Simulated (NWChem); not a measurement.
# CH6Si (SMILES C[SiH3]) at B3LYP/6-31G(d) (spherical functions)

Aim: energy and gradient of CH6Si. 

The results are computed with NWChem 7.3.0.

**The experiment to reproduce.**

From NIST CCCBDB, for the gas: dipole moment 0.74 D.

How close the calculation comes is told below.

### 1 The system as given

The species is CH6Si (8 atoms), meant as a singlet with charge 0. As SMILES, `C[SiH3]`. The coordinates come from a PBE0-D4/def2-TZVP relaxation.

Bond lengths: C1–Si2 1.871 Å, C1–H3 1.092 Å, C1–H4 1.092 Å, C1–H5 1.092 Å, Si2–H6 1.488 Å, Si2–H7 1.488 Å, Si2–H8 1.488 Å. Some angles: C1–Si2–H6 110.7°, C1–Si2–H7 110.7°, C1–Si2–H8 110.7°, Si2–C1–H3 110.8°, Si2–C1–H4 110.8°, Si2–C1–H5 110.8°, H6–Si2–H7 108.2°, H6–Si2–H8 108.2°, H7–Si2–H8 108.2°, H3–C1–H4 108.1°.

### 2 Energy and gradient at B3LYP/6-31G(d) (spherical functions)

File work.nw:

```
start work
title "CH6Si"
memory 2200 mb
charge 0
geometry units angstrom noautosym nocenter noautoz
  C     -0.181500     0.239740    -0.940300
  Si     0.162420    -0.214550     0.841500
  H     -1.240470     0.112510    -1.175580
  H      0.395470    -0.391420    -1.619800
  H      0.086600     1.280720    -1.133860
  H     -0.624960     0.646220     1.765390
  H      1.605560    -0.040010     1.159870
  H     -0.203110    -1.633210     1.102780
end
basis spherical bse
  * library 6-31G*
end
dft
  xc b3lyp
  mult 1
  grid xfine
  convergence energy 1e-08
  maxiter 100
  mulliken
end
task dft gradient
```

Command:

```console
$ nwchem work.nw > work.out
```

Output:

```text
Northwest Computational Chemistry Package (NWChem) 7.3.0
             --------------------------------------------------------

           Job information
           ---------------

    nwchem branch   = 7.3.0
    use scalapack   = T
    input           = work.nw
    prefix          = work.
    data base       = ./work.db
    status          = startup
    nproc           =        1

           Memory information
           ------------------

    heap     =     72089600 doubles =      550.0 Mbytes
    stack    =     72089597 doubles =      550.0 Mbytes
    global   =    144179200 doubles =     1100.0 Mbytes (distinct from heap & stack)
    total    =    288358397 doubles =     2200.0 Mbytes
    verify   = yes
    hardfail = no

           Directory information
           ---------------------

  0 permanent = .
  0 scratch   = .

                                NWChem Input Module
                                -------------------

                                       CH6Si
                                       -----

 Scaling coordinates for geometry "geometry" by  1.889725989
 (inverse scale =  0.529177249)

                             Geometry "geometry" -> ""
                             -------------------------

 Output coordinates in angstroms (scale by  1.889725989 to convert to a.u.)

  No.       Tag          Charge          X              Y              Z
 ---- ---------------- ---------- -------------- -------------- --------------
    1 C                    6.0000    -0.18150000     0.23974000    -0.94030000
    2 Si                  14.0000     0.16242000    -0.21455000     0.84150000
    3 H                    1.0000    -1.24047000     0.11251000    -1.17558000
[... 4 lines of this table left out ...]
    8 H                    1.0000    -0.20311000    -1.63321000     1.10278000

      Atomic Mass
      -----------

      C                 12.000000
      Si                27.976930
      H                  1.007825

 Effective nuclear repulsion energy (a.u.)      62.8486605365

            Nuclear Dipole moment (a.u.)
            ----------------------------
        X                 Y               Z
 ---------------- ---------------- ----------------
     2.2751733985    -3.0055146985    11.7881107168

            XYZ format geometry
            -------------------
     8
 geometry
 C                    -0.18150000     0.23974000    -0.94030000
 Si                    0.16242000    -0.21455000     0.84150000
 H                    -1.24047000     0.11251000    -1.17558000
[... 4 lines of this table left out ...]
 H                    -0.20311000    -1.63321000     1.10278000

 ==============================================================================
                                internuclear distances
 ------------------------------------------------------------------------------
       center one      |      center two      | atomic units |  angstroms
 ------------------------------------------------------------------------------
    2 Si               |   1 C                |     3.53509  |     1.87069
    3 H                |   1 C                |     2.06401  |     1.09223
    4 H                |   1 C                |     2.06403  |     1.09224
    5 H                |   1 C                |     2.06403  |     1.09224
    6 H                |   2 Si               |     2.81212  |     1.48811
    7 H                |   2 Si               |     2.81212  |     1.48811
    8 H                |   2 Si               |     2.81212  |     1.48811
 ------------------------------------------------------------------------------
                         number of included internuclear distances:          7
 ==============================================================================

 ==============================================================================
                                 internuclear angles
 ------------------------------------------------------------------------------
        center 1       |       center 2       |       center 3       |  degrees
 ------------------------------------------------------------------------------
    2 Si               |   1 C                |   3 H                |   110.80
    2 Si               |   1 C                |   4 H                |   110.80
    2 Si               |   1 C                |   5 H                |   110.80
    3 H                |   1 C                |   4 H                |   108.11
    3 H                |   1 C                |   5 H                |   108.11
    4 H                |   1 C                |   5 H                |   108.11
    1 C                |   2 Si               |   6 H                |   110.71
    1 C                |   2 Si               |   7 H                |   110.71
    1 C                |   2 Si               |   8 H                |   110.71
    6 H                |   2 Si               |   7 H                |   108.21
    6 H                |   2 Si               |   8 H                |   108.21
    7 H                |   2 Si               |   8 H                |   108.21
 ------------------------------------------------------------------------------
                            number of included internuclear angles:         12
 ==============================================================================

 Summary of "ao basis" -> "" (spherical)
 ------------------------------------------------------------------------------
       Tag                 Description            Shells   Functions and Types
 ---------------- ------------------------------  ------  ---------------------
 *                           6-31G*                   on all atoms

[... 27 lines left out ...]
  convergence criterion.
[... 1 line left out ...]
  convergence criterion.
[... 15 lines left out ...]
          Convergence on energy requested:  1.00D-08
          Convergence on density requested:  1.00D-05
          Convergence on gradient requested:  5.00D-04
[... 22 lines left out ...]
          Spatial weights used:  Erf1
[... 1 line left out ...]
          Convergence Information
[... 1 line left out ...]
          Convergence aids based upon iterative change in
          total energy or number of iterations.
[... 58 lines left out ...]
   convergence    iter        energy       DeltaE   RMS-Dens  Diis-err    time
[... 12 lines left out ...]
         Total DFT energy =     -331.208240295134
      One electron energy =     -580.727577753589
           Coulomb energy =      215.286809381878
    Exchange-Corr. energy =      -28.616132459896
 Nuclear repulsion energy =       62.848660536473
[... 5 lines left out ...]
                       DFT Final Molecular Orbital Analysis
[... 288 lines left out ...]
[... 4 lines of this table left out ...]
              MO Center= -1.6D-01,  2.1D-01, -8.2D-01, r^2= 1.1D+00
   Bfn.  Coefficient  Atom+Function         Bfn.  Coefficient  Atom+Function
  ----- ------------  ---------------      ----- ------------  ---------------
    12      0.975565  1 C  d  0               9      0.872603  1 C  pz
     6      0.831085  1 C  s                 23      0.728706  2 Si pz
    24     -0.659520  2 Si s                 20     -0.472143  2 Si s
[... 4 lines of this table left out ...]
              MO Center= -1.3D-01,  2.8D-01, -1.0D+00, r^2= 9.4D-01
   Bfn.  Coefficient  Atom+Function         Bfn.  Coefficient  Atom+Function
  ----- ------------  ---------------      ----- ------------  ---------------
    37      0.739502  5 H  s                 35     -0.654363  4 H  s
    10     -0.634984  1 C  d -2              11      0.597558  1 C  d -1
    14      0.572205  1 C  d  2               8     -0.498787  1 C  py
[... 4 lines of this table left out ...]
              MO Center= -2.6D-01,  2.2D-01, -9.9D-01, r^2= 9.4D-01
   Bfn.  Coefficient  Atom+Function         Bfn.  Coefficient  Atom+Function
  ----- ------------  ---------------      ----- ------------  ---------------
    14      0.901606  1 C  d  2              33     -0.804764  3 H  s
    13     -0.555276  1 C  d  1               7     -0.507723  1 C  px
    35      0.476114  4 H  s                 37      0.328628  5 H  s
    10      0.283140  1 C  d -2              12     -0.226613  1 C  d  0
    25      0.195228  2 Si px                11     -0.170300  1 C  d -1

     ---------------------------------------------
      Total Density - Mulliken Population Analysis
     ---------------------------------------------

    Atom       Charge   Shell Charges
 -----------   ------   -------------------------------------------------------
    1 C    6     6.66   2.00  0.67  2.14  0.68  1.16  0.02
    2 Si  14    13.63   2.00  2.00  5.96  0.99  1.90  0.25  0.38  0.16
    3 H    1     0.83   0.52  0.31
[... 4 lines of this table left out ...]
    8 H    1     1.07   0.51  0.56

     -------------------------------------------
      Total Density - Lowdin Population Analysis
     -------------------------------------------

    Atom       Charge   Shell Charges
 -----------   ------   -------------------------------------------------------
    1 C    6     6.59   1.99  0.57  1.94  0.47  1.58  0.04
    2 Si  14    13.72   2.00  1.98  5.89  0.69  1.73  0.38  0.86  0.20
    3 H    1     0.85   0.49  0.36
[... 4 lines of this table left out ...]
    8 H    1     1.05   0.50  0.54

 center of mass
 --------------
 x =   0.09793771 y =  -0.12937732 z =   0.50743856

 moments of inertia (a.u.)
 ------------------
         160.163980578632           5.914040238267         -23.195958612518
           5.914040238267         156.829097566552          30.640070731833
         -23.195958612518          30.640070731833          44.465786598528

     Multipole analysis of the density
     ---------------------------------

     L   x y z        total         alpha         beta         nuclear
     -   - - -        -----         -----         ----         -------
     0   0 0 0     -0.000000    -13.000000    -13.000000     26.000000

     1   1 0 0     -0.060299     -1.167736     -1.167736      2.275173
[... 8 lines of this table left out ...]
     2   0 0 2    -17.303806    -55.411596    -55.411596     93.519385

            General Information
            -------------------
          SCF calculation type: DFT
          Wavefunction type:  closed shell.
          No. of atoms     :     8
          No. of electrons :    26
           Alpha electrons :    13
            Beta electrons :    13
          Charge           :     0
          Spin multiplicity:     1
          Use of symmetry is: off; symmetry adaption is: off
          Maximum number of iterations: 100
          AO basis - number of functions:    44
                     number of shells:    26
          Convergence on energy requested:  1.00D-08
          Convergence on density requested:  1.00D-05
          Convergence on gradient requested:  5.00D-04

              XC Information
              --------------
                         B3LYP Method XC Potential
                     Hartree-Fock (Exact) Exchange  0.200
                        Slater Exchange Functional  0.800 local
                    Becke 1988 Exchange Functional  0.720 non-local
              Lee-Yang-Parr Correlation Functional  0.810
                  VWN I RPA Correlation Functional  0.190 local

             Grid Information
             ----------------
          Grid used for XC integration:  xfine
          Radial quadrature: Mura-Knowles
          Angular quadrature: Lebedev.
          Tag              B.-S. Rad. Rad. Pts. Rad. Cut. Ang. Pts.
          ---              ---------- --------- --------- ---------
          C                   0.70      100           8.0      1454
          Si                  1.10      125           8.0      1454
          H                   0.35      100          10.0      1202
          Grid pruning is: on
          Number of quadrature shells:   825
          Spatial weights used:  Erf1

          Convergence Information
          -----------------------
          Convergence aids based upon iterative change in
          total energy or number of iterations.
          Levelshifting, if invoked, occurs when the
          HOMO/LUMO gap drops below (HL_TOL):  1.00D-02
          DIIS, if invoked, will attempt to extrapolate
          using up to (NFOCK): 10 stored Fock matrices.

                    Damping( 0%)  Levelshifting(0.5)       DIIS
                  --------------- ------------------- ---------------
          dE  on:    start            ASAP                start
          dE off:    2 iters        100 iters           100 iters

      Screening Tolerance Information
      -------------------------------
          Density screening/tol_rho:  1.00D-11
          AO Gaussian exp screening on grid/accAOfunc:  18
          CD Gaussian exp screening on grid/accCDfunc:  20
          XC Gaussian exp screening on grid/accXCfunc:  20
          Schwarz screening/accCoul:  1.00D-09

                            NWChem DFT Gradient Module
                            --------------------------

                                       CH6Si

  charge          =   0.00
  wavefunction    = closed shell

                         DFT ENERGY GRADIENTS

    atom               coordinates                        gradient
                 x          y          z           x          y          z
   1 C      -0.342985   0.453043  -1.776909    0.000507  -0.000679   0.002654
   2 Si      0.306929  -0.405441   1.590204   -0.000981   0.001296  -0.005079
   3 H      -2.344148   0.212613  -2.221524    0.002030   0.000053   0.001112
[... 4 lines of this table left out ...]
   8 H      -0.383822  -3.086319   2.083952    0.000037   0.000532  -0.000470

                 ----------------------------------------
                 |  Time  |  1-e(secs)   |  2-e(secs)   |
                 ----------------------------------------
                 |  CPU   |       0.01   |       2.06   |
                 ----------------------------------------
                 |  WALL  |       0.01   |       2.06   |
                 ----------------------------------------

 Task  times  cpu:       37.1s     wall:       37.1s
 Total times  cpu:       37.2s     wall:       37.2s
```

Wall time 38 s (1 thread of Intel Xeon Platinum 8259CL at 2.50GHz (Skylake/Cascade Lake), shared host); peak memory 0.14 GiB.

### 3 What came out

Level: B3LYP/6-31G* (spherical functions).

```
                quantity          value
            total energy  -331.20824 Eh
           dipole moment         0.83 D
             HOMO energy       -8.84 eV
             LUMO energy        1.13 eV
           HOMO–LUMO gap        9.97 eV
largest force on an atom     0.274 eV/Å
```

The largest force is 0.27 eV/Å: the shape isn't a stationary point for this species at this level. The measured dipole moment is 0.74 D (NIST CCCBDB); the computed value is 0.09 D (13 %) too high.
